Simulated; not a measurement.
**Enthalpy of formation of some intermetallic compounds**

Method: RPBE (PAW; the unnamed code). References are measured values at room or unstated temperature, uncorrected unless marked, so that the deviations hold thermal and zero-point effects besides the level's error. The table is a random draw of 14 from 17 solids with such references.

Values in eV/atom.

```
solid                                                           reference    RPBE  deviation (eV/atom)
--------------------------------------------------------------  ---------  ------  -------------------
L1₀ (CuAu-type) TiAl                                                -0.38  -0.399               -0.019
L1₀ (CuAu-type) CuAu                                               -0.093  -0.054               +0.039
A15 Nb3Sn (cubic form, which distorts at low temperature)          -0.158  -0.173               -0.015
L1₂ (Cu3Au-type) Al3Sc                                             -0.451  -0.438               +0.013
TiAl3 (I4/mmm, No. 139)                                            -0.379  -0.390               -0.011
CsCl-type AuZn (cubic form, which distorts at low temperature)     -0.235  -0.210               +0.025
CsCl-type TiCo                                                     -0.428  -0.350               +0.078
antifluorite Mg2Ge                                                 -0.398  -0.263               +0.135
ZrAl3 (I4/mmm, No. 139)                                            -0.502  -0.480               +0.022
CsCl-type NiAl                                                     -0.640  -0.637               +0.003
L1₂ (Cu3Au-type) Cu3Au                                             -0.074  -0.043               +0.031
CsCl-type CoAl                                                     -0.537  -0.560               -0.023
CsCl-type FeAl                                                     -0.260  -0.257               +0.003
L1₀ (CuAu-type) FePt                                               -0.238  -0.263               -0.025
```

Over these 14 solids the mean deviation is +0.018 eV/atom, the mean absolute deviation 0.032 eV/atom (median 0.023 eV/atom), and the worst case antifluorite Mg2Ge at +0.135 eV/atom; the value is too high in 9 of 14 cases. Over all 17, from unrounded values, the mean deviation is +0.018 eV/atom and the mean absolute deviation 0.029 eV/atom (median 0.021 eV/atom).

Spin–orbit coupling is left out, also for the solids with elements from indium on (L1₀ (CuAu-type) CuAu, A15 Nb3Sn, CsCl-type AuZn, L1₂ (Cu3Au-type) Cu3Au, L1₀ (CuAu-type) FePt); its size isn't shown.

Formation is from the elements' reference phases, gases as molecules.

Differences are worked out from the printed values.

Each level is taken at its own relaxed cell. Caveats: symmetry holds this phase in the static calculation, where it need not be a minimum (A15 Nb3Sn, CsCl-type AuZn). The unnamed code's density-functional and Hartree–Fock values are scalar-relativistic unless marked +SOC, with PAW data made under PBE.

The unnamed code's runs of these crystals have no spin polarisation, but for L1₀ (CuAu-type) FePt. For CsCl-type FeAl, which shows no magnetic order in experiment, semilocal functionals usually find a ferromagnetic state lower in energy, so its small deviation is that of the non-magnetic state and not of the level's own ground state.

Density-functional runs with spin start from parallel moments for L1₀ (CuAu-type) FePt.

Not in this set, of the intermetallic compounds with a reference value in our tables and a result at some level: 151 for no value at RPBE (not run, a failed fit, an unstable or unbound cell, or a value held back for tests); 67 for a reference of another kind, counted apart; 1 for a run that ended without the magnetic order (RPBE). These can be a level's best or worst cases. At least 23 more with a reference value are held back for tests. Solids without a released value at any level aren't counted. Sums of energies from LAMMPS, tight-binding programs and other DFT programs aren't taken. Layered and molecular crystals are counted apart.

References as tabulated in Wang et al. (2021), doi:10.1038/s41598-021-94550-5; Nepal et al. (2019), arXiv:1905.09348; Zope and Mishin (2003), arXiv:cond-mat/0306298; Nepal et al. (2020), arXiv:2007.11150.
